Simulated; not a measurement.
**1T (CdI2-type) ZrSe₂**

All values below come from r²SCAN (plane waves, PAW).

Run with plane-wave cutoff 560 eV, 12×12×6 k mesh (along the axes of the cell as run), Fermi–Dirac smearing 0.01 eV, scalar-relativistic PAW data made under PBE.

Cell: relaxed at this level.

```
Quantity                                            Result
-------------------------------------------  -------------
volume per atom                              26.88 Å³/atom
bulk modulus                                      15.8 GPa
lattice constant a                                 3.809 Å
lattice parameter c                                6.412 Å
band gap                                           0.76 eV
smallest direct gap on the k points sampled        1.43 eV
```

Measured, for comparison: band gap 1.18 eV (temperature not stated, no zero-point or thermal correction, fundamental, indirect, our sources range from 0.90 to 1.20; as tabulated in Rybak et al. (2022), arXiv:2210.12074); lattice constant a 3.77 Å (temperature not stated, no zero-point or thermal correction; as tabulated in Björkman (2014), arXiv:1406.2436); lattice parameter c 6.122 Å (temperature not stated, zero-point anharmonic expansion removed (computed with revB86b-DF2); no thermal correction; as tabulated in Björkman (2014), arXiv:1406.2436). Computed (rounded) less measured: lattice constant a +1.0 %, lattice parameter c +4.7 %.

Note: for a layered or molecular solid the relaxed cell lies over 5 % above the published volume, where the minimum can be shallow; the cell comes from a level without a dispersion term, which matters for the spacing of layers, chains or molecules; the bulk modulus comes from volumes at which shape and atoms were relaxed.

Spin–orbit coupling is not included.

Computed values are for the static lattice.

It cost roughly 15 core-minutes of CPU time.

The program is an electronic-structure code.
